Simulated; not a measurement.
With PBEsol in a plane-wave PAW code, Ba in the bcc (W type) structure (Im-3m) relaxes to a = 4.877 Å.

Electronic character: metallic (no gap).

Measured, for comparison: a (Å) 4.995 [static lattice; 0 K; as given in Gábor I. Csonka, John P. Perdew, Adrienn Ruzsinszky et al., Physical Review B (2009), arXiv:0903.4037] against 4.877. The calculation is for a static lattice.

The PBEsol relaxation kept the symmetry of its start. Scalar-relativistic: spin–orbit coupling is off unless named, which matters more the heavier the elements.

Potentials: the earlier of the program's two PAW sets. The files were generated under PBE; for other functionals the program regenerates the frozen cores, and for LDA and PBEsol the local potential too.
